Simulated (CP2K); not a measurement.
# C3H8 (propane) at B3LYP/def2-SVP, part 2 of 2

CP2K 2026.2.

### Step 3. The distorted shape, same level

The input, job.inp:

```
&GLOBAL
    PROJECT_NAME job
    RUN_TYPE ENERGY
    PRINT_LEVEL MEDIUM
&END
&FORCE_EVAL
    METHOD QUICKSTEP
    &DFT
        BASIS_SET_FILE_NAME ./def2_svp.basis
        POTENTIAL_FILE_NAME POTENTIAL
        # Quickstep
        &QS
            METHOD GAPW
            EPS_DEFAULT 1.0E-10
        &END
        # plane-wave cutoff in Ry
        &MGRID
            CUTOFF 280
            REL_CUTOFF 50
            NGRIDS 4
        &END
        &POISSON
            PERIODIC NONE
            POISSON_SOLVER MULTIPOLE
        &END
        # SCF settings
        &SCF
            SCF_GUESS ATOMIC
            EPS_SCF 1.0E-07
            MAX_SCF 80
            ADDED_MOS 10
            &DIAGONALIZATION
                ALGORITHM STANDARD
            &END
            &MIXING
                METHOD DIRECT_P_MIXING
                ALPHA 0.4
            &END
        &END
        &XC
            &XC_FUNCTIONAL
                &HYB_GGA_XC_B3LYP
                &END
            &END
            &HF
                FRACTION 0.2
                &SCREENING
                    EPS_SCHWARZ 1.0E-10
                &END
                &MEMORY
                    MAX_MEMORY 1050
                &END
            &END
        &END
        # extra output
        &PRINT
            &MOMENTS
                PERIODIC F
                REFERENCE COM
                MAX_MOMENT 1
            &END
            &MO ON
                ENERGIES T
                OCCUPATION_NUMBERS T
                NDIGITS 6
                &EACH
                    QS_SCF 0
                &END
                ADD_LAST NUMERIC
            &END
            &LOWDIN ON
            &END
            &HIRSHFELD OFF
            &END
        &END
    &END
    # atoms, cell and kinds
    &SUBSYS
        &CELL
            ABC 10.9 10.8 9.6
            PERIODIC NONE
        &END
        &COORD
            C     -0.233118     0.123558    -0.867868
            C      0.475382    -0.415642     0.363232
            C      1.523682    -1.462142     0.025132
            H     -0.741018    -0.678142    -1.411668
            H      0.477082     0.588258    -1.557968
            H     -1.581700     1.475200    -0.396800
            H      0.946382     0.411358     0.905332
            H     -0.261618    -0.845442     1.050032
            H      2.022382    -1.838542     0.921432
            H      2.292082    -1.049542    -0.635068
            H      1.074382    -2.316442    -0.489568
        &END
        &TOPOLOGY
            &CENTER_COORDINATES
            &END
        &END
        &KIND C
            BASIS_SET def2-SVP
            POTENTIAL ALL
            LEBEDEV_GRID 194
            RADIAL_GRID 100
        &END
        &KIND H
            BASIS_SET def2-SVP
            POTENTIAL ALL
            LEBEDEV_GRID 194
            RADIAL_GRID 100
        &END
    &END
&END
```

Started as:

```
$ OMP_NUM_THREADS=1 cp2k.psmp job.inp > job.out
```

What it wrote:

```text
CP2K| version string:                                       CP2K version 2026.2
 CP2K| Input file name                                                   job.inp

 GLOBAL| Basis set file name                                    ./def2_svp.basis
 GLOBAL| Potential file name                                           POTENTIAL
 GLOBAL| Coordinate file name                                      __STD_INPUT__
 GLOBAL| Method name                                                        CP2K
 GLOBAL| Project name                                                        job
 GLOBAL| Run type                                                         ENERGY
 GLOBAL| FFT library                                                       FFTW3
 GLOBAL| Diagonalization library                                       ScaLAPACK
 GLOBAL| Global print level                                               MEDIUM
 GLOBAL| Total number of message passing processes                             1
 GLOBAL| Number of threads for this process                                    1
 GLOBAL| CPU model name           Intel(R) Xeon(R) Platinum 8259CL CPU @ 2.50GHz

 CELL| Volume [angstrom^3]:                                          1130.112000
 CELL| Vector a [angstrom]:      10.900     0.000     0.000   |a| =    10.900000
 CELL| Vector b [angstrom]:       0.000    10.800     0.000   |b| =    10.800000
 CELL| Vector c [angstrom]:       0.000     0.000     9.600   |c| =     9.600000
 CELL| Angle (b,c), alpha [degree]:                                    90.000000
 CELL| Angle (a,c), beta  [degree]:                                    90.000000
 CELL| Angle (a,b), gamma [degree]:                                    90.000000
 CELL| Numerically orthorhombic:                                             YES
 CELL| Periodicity                                                          NONE

 GENERATE|  Preliminary Number of Bonds generated:                             0
 GENERATE|  Achieved consistency in connectivity generation.

 PW_GRID| Information for grid number                                          1
 PW_GRID| Cutoff [a.u.]                                                     26.8
 PW_GRID| spherical cutoff:                                                   NO
 PW_GRID|   Bounds   1              0      49                Points:          50
 PW_GRID|   Bounds   2              0      49                Points:          50
 PW_GRID|   Bounds   3              0      49                Points:          50
 PW_GRID| Volume element (a.u.^3)  0.6101E-01     Volume (a.u.^3)      7626.3739
 PW_GRID| Grid span                                                    HALFSPACE

 DFT| Spin restricted Kohn-Sham (RKS) calculation                            RKS
 DFT| Multiplicity                                                             1
 DFT| Number of spin states                                                    1
 DFT| Charge                                                                   0
 DFT| Self-interaction correction (SIC)                                       NO
 DFT| Cutoffs: density                                              1.000000E-10
 DFT|          gradient                                             1.000000E-10
 DFT|          tau                                                  1.000000E-10
 DFT|          cutoff_smoothing_range                               0.000000E+00
 DFT| XC density smoothing                                                  NONE
 DFT| XC derivatives                                                          PW

 FUNCTIONAL| HYB_GGA_XC_B3LYP:
 FUNCTIONAL| {scale=1.000, spin-unpolarized}

[... 182 lines left out ...]
  Step     Update method      Time    Convergence         Total energy    Change
[... 1 line left out ...]
  Decoupling Energy:                                               0.0000005476
[... 2 lines left out ...]
  Decoupling Energy:                                               0.0000115873
[... 1 line left out ...]
  Decoupling Energy:                                               0.0000326495
[... 1 line left out ...]
  Decoupling Energy:                                               0.0000395010
[... 1 line left out ...]
  Decoupling Energy:                                               0.0000605046
[... 1 line left out ...]
  Decoupling Energy:                                               0.0000666457
[... 1 line left out ...]
  Decoupling Energy:                                               0.0000774798
[... 1 line left out ...]
  Decoupling Energy:                                               0.0000773871
[... 1 line left out ...]
  Decoupling Energy:                                               0.0000790365
     9 DIIS/Diag.  0.11E-02    3.4     0.00059209      -118.9352653911 -4.57E-06
  Decoupling Energy:                                               0.0000777070
    10 DIIS/Diag.  0.27E-03    3.4     0.00013718      -118.9352664274 -1.04E-06
  Decoupling Energy:                                               0.0000781213
    11 DIIS/Diag.  0.73E-04    3.5     0.00003481      -118.9352664677 -4.03E-08
  Decoupling Energy:                                               0.0000780767
    12 DIIS/Diag.  0.22E-04    3.2     0.00001209      -118.9352664710 -3.27E-09
  Decoupling Energy:                                               0.0000780581
    13 DIIS/Diag.  0.21E-05    3.2     0.00000180      -118.9352664717 -7.00E-10
  Decoupling Energy:                                               0.0000780601
    14 DIIS/Diag.  0.77E-06    3.3     0.00000046      -118.9352664717 -5.77E-12
  Decoupling Energy:                                               0.0000780602
    15 DIIS/Diag.  0.36E-06    3.3     0.00000030      -118.9352664717 -2.84E-13
  Decoupling Energy:                                               0.0000780609
    16 DIIS/Diag.  0.45E-06    3.3     0.00000020      -118.9352664717  1.42E-14
  Decoupling Energy:                                               0.0000780604
    17 DIIS/Diag.  0.46E-07    3.3     0.00000002      -118.9352664717 -4.26E-13

  *** SCF run converged in    17 steps ***

  Electronic density on regular grids:        -20.9760502651        5.0239497349
  Core density on regular grids:               26.0000000000        0.0000000000
  Hard and soft densities (Lebedev):          -49.8221600986      -44.7982103163
  Total Rho_soft + Rho1_hard - Rho1_soft      -26.0000000474
  Total charge density (r-space):              -0.0000000474
  Total Rho_soft + Rho0_soft (g-space):        -0.0000001170

  Overlap energy of the core charge distribution:               0.00000567638337
  Self energy of the core charge distribution:                -98.62203152810876
  Core Hamiltonian energy:                                    -18.10945646912192
  Hartree energy:                                              40.35885341632099
  Exchange-correlation energy:                                 -7.20616668078488
  Hartree-Fock Exchange energy:                                -3.63483196970809

  GAPW| Exc from hard and soft atomic rho1:                    -8.24428910041507
  GAPW| local Eh = 1 center integrals:                        -23.47734981622458

  Total energy:                                              -118.93526647165895

 MO| EIGENVALUES AND OCCUPATION NUMBERS
 MO|
 MO|  Index      Eigenvalue [a.u.]        Eigenvalue [eV]             Occupation
 MO|      1             -10.230380            -278.382788               2.000000
 MO|      2             -10.191352            -277.320785               2.000000
 MO|      3             -10.186856            -277.198461               2.000000
[... 19 lines of this table left out ...]
 MO|     23               0.251532               6.844533               0.000000
 MO| Sum:                                                              26.000000
 MO| E(Fermi):           -0.271284 a.u.         -7.382014 eV
 MO| Band gap:            0.212275 a.u.          5.776305 eV

 !-----------------------------------------------------------------------------!
                     Mulliken Population Analysis

 #  Atom  Element  Kind  Atomic population                           Net charge
       1     C        1          6.049081                             -0.049081
       2     C        1          6.007827                             -0.007827
       3     C        1          6.016544                             -0.016544
[... 7 lines of this table left out ...]
      11     H        2          0.988918                              0.011082
 # Total charge                             26.000000                  0.000000

 !-----------------------------------------------------------------------------!

 LOWDIN POPULATION ANALYSIS

 #  Atom  Element  Kind  Atomic population                           Net charge
       1     C        1          6.009133                             -0.009133
       2     C        1          6.049596                             -0.049596
       3     C        1          6.050648                             -0.050648
[... 7 lines of this table left out ...]
      11     H        2          0.978748                              0.021252
 # Total charge                             26.000000                 -0.000000

 ELECTRIC/MAGNETIC MOMENTS
  Reference Point [Bohr]             10.71939216      9.91271998      9.23407532
  Charges
    Electronic=    -26.00000000    Core=    26.00000000    Total=     0.00000000
  Dipoles are based on the traditional operator.
  Dipole moment [Debye]
    X=  0.1026161E+01 Y= -0.9871086E+00 Z= -0.2264111E-02  Total=      1.4238665

 ENERGY| Total FORCE_EVAL ( QS ) energy [hartree]           -118.935266471658949

 MEMORY| Estimated peak process memory [MiB]                                 769

 -------------------------------------------------------------------------------
 ----                             MULTIGRID INFO                            ----
 -------------------------------------------------------------------------------
 count for grid        1:           1567          cutoff [a.u.]          140.00
 count for grid        2:            728          cutoff [a.u.]           46.67
 count for grid        3:            372          cutoff [a.u.]           15.56
 count for grid        4:             12          cutoff [a.u.]            5.19
 total gridlevel count  :           2679

 -------------------------------------------------------------------------------
 -                                                                             -
 -                                T I M I N G                                  -
 -                                                                             -
 -------------------------------------------------------------------------------
 SUBROUTINE                       CALLS  ASD         SELF TIME        TOTAL TIME
                                MAXIMUM       AVERAGE  MAXIMUM  AVERAGE  MAXIMUM
 CP2K                                 1  1.0    0.062    0.062   62.030   62.030
 qs_energies                          1  2.0    0.000    0.000   61.393   61.393
 scf_env_do_scf                       1  3.0    0.000    0.000   61.031   61.031
 scf_env_do_scf_inner_loop           17  4.0    0.002    0.002   61.031   61.031
 qs_ks_update_qs_env                 17  5.0    0.000    0.000   56.422   56.422
 rebuild_ks_matrix                   17  6.0    0.000    0.000   56.420   56.420
 qs_ks_build_kohn_sham_matrix        17  7.0    0.004    0.004   56.420   56.420
 qs_vxc_create                       17  8.0    0.001    0.001   30.568   30.568
 xc_vxc_pw_create                    17  9.0    0.280    0.280   30.567   30.567
 xc_functional_eval                 391 10.0    0.004    0.004   24.863   24.863
 libxc_lda_eval                     391 11.0   24.850   24.850   24.859   24.859
 xc_rho_set_and_dset_create          17 10.0    0.230    0.230   23.561   23.561
 fft_wrap_pw1pw2                    311 10.3    0.007    0.007   17.536   17.536
 fft_wrap_pw1pw2_140                206 11.7    0.410    0.410   16.996   16.996
 calculate_vxc_atom                  17  8.0    0.907    0.907   11.952   11.952
 -------------------------------------------------------------------------------

 -------------------------------------------------------------------------------
```

Wall time 64 s (1 thread of Intel Xeon Platinum 8259CL at 2.50GHz (Skylake/Cascade Lake), shared host); peak memory 0.75 GiB.

### Step 4. Outcome

What follows sums up all 2 parts.

At B3LYP/def2-SVP:

```
                                                         quantity          value
                                        first shape: total energy  -119.05640 Eh
                                       first shape: dipole moment         0.06 D
                                         first shape: HOMO energy       -8.88 eV
                                         first shape: LUMO energy        1.59 eV
                                       first shape: HOMO–LUMO gap       10.47 eV
                                    distorted shape: total energy  -118.93527 Eh
                                   distorted shape: dipole moment         1.42 D
                                     distorted shape: HOMO energy       -7.38 eV
                                     distorted shape: LUMO energy       -1.61 eV
                                   distorted shape: HOMO–LUMO gap        5.78 eV
energy change with the C1–H6 bond stretched from 1.093 to 1.967 Å       3.296 eV
```

With the C1–H6 bond stretched from 1.093 to 1.967 Å the energy rises by 3.30 eV (76 kcal/mol). The first shape isn't relaxed at this level, so the change isn't measured from a minimum. A restricted reference can't describe the breaking bond well at this length. The measured dipole moment is 0.08 D (NIST CCCBDB); the computed value is 0.02 D (25 %) too low.
